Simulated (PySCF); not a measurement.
# Computed NMR parameters against published values

Cartesian coordinates in Å; atom numbers follow the order of the lines, from 1:
```xyz
5

C    -0.1495   -0.0027   -0.0081
Cl    1.6266    0.0355    0.0473
H    -0.5206   -0.0611    1.0103
H    -0.4945    0.9069   -0.4896
H    -0.4534   -0.8758   -0.5770
```

Measured values that the calculation should reproduce: δ $^{1}$H H3/H4/H5 3.05 ppm (measured; solution; Abraham, Mobli, Modelling 1H NMR Spectra of Organic Compounds (2008), ch. 1).
δ $^{13}$C C1 25.6; δ $^{1}$H H3/H4/H5 3.06 ppm (measured; solution, not stated per compound (mostly CDCl3 or CCl4); Pretsch, Buehlmann, Badertscher, Structure Determination of Organic Compounds, 4th ed. (2009)).

One computed conformer, no relativistic terms, gas phase, one averaged value for each set of equivalent atoms. NMR shieldings at PBE0/pcSseg-1/GIAO; geometry from GFN2-xTB; PySCF 2.14.0 with density-fitted response routines.

Question: Set the calculated values beside the experiment.

Answer: 
Reference values: measured (solution; Abraham, Mobli, Modelling 1H NMR Spectra of Organic Compounds (2008), ch. 1).
```tsv
atoms	quantity	reference	computed	computed, scaled
H3/H4/H5	δ $^{1}$H	3.05	3.12	3.05
```

Reference values: measured (solution, not stated per compound (mostly CDCl3 or CCl4); Pretsch, Buehlmann, Badertscher, Structure Determination of Organic Compounds, 4th ed. (2009)).
```tsv
atoms	quantity	reference	computed	computed, scaled
C1	δ $^{13}$C	25.6	31.3	28.5
H3/H4/H5	δ $^{1}$H	3.06	3.12	3.05
```

Computed shifts are σ(ref) − σ with the named reference compound (TMS for H and C) calculated as an isolated molecule at the same level. The measured values may be among those fitted. Shieldings were converted by linear fits to measured shifts (mostly CDCl3, TMS scale, for H and C): $^{1}$H: δ = 30.01 − 0.943σ (rms 0.16 ppm, 131 shifts, 0.17 ppm with the 2 outliers that the fit left out); $^{13}$C: δ = 180.61 − 0.978σ (rms 2.1 ppm, 210 shifts, 2.3 ppm with the 2 outliers that the fit left out). Occasional misses reach two or three times the rms, and more in compound classes unlike the fitted ones.

Question: How far are the unscaled $^{1}$H shifts from the references?

Answer: Mean signed difference +0.07 ppm, mean absolute 0.07 ppm over 2 comparisons; the largest is +0.07 ppm at H3/H4/H5 (hydrogen on a methyl carbon bonded to Cl).

3 of the 7 published NMR values on file for this molecule are compared. The rest: values from further sources.

Carbons that carry Cl, above all several Cl atoms, come out too deshielded, partly because spin–orbit coupling is missing.

The PBE0/pcSseg-1 NMR shielding run behind this (5 atoms in its input) needed 2.7 s of wall time on one thread (processor not recorded).
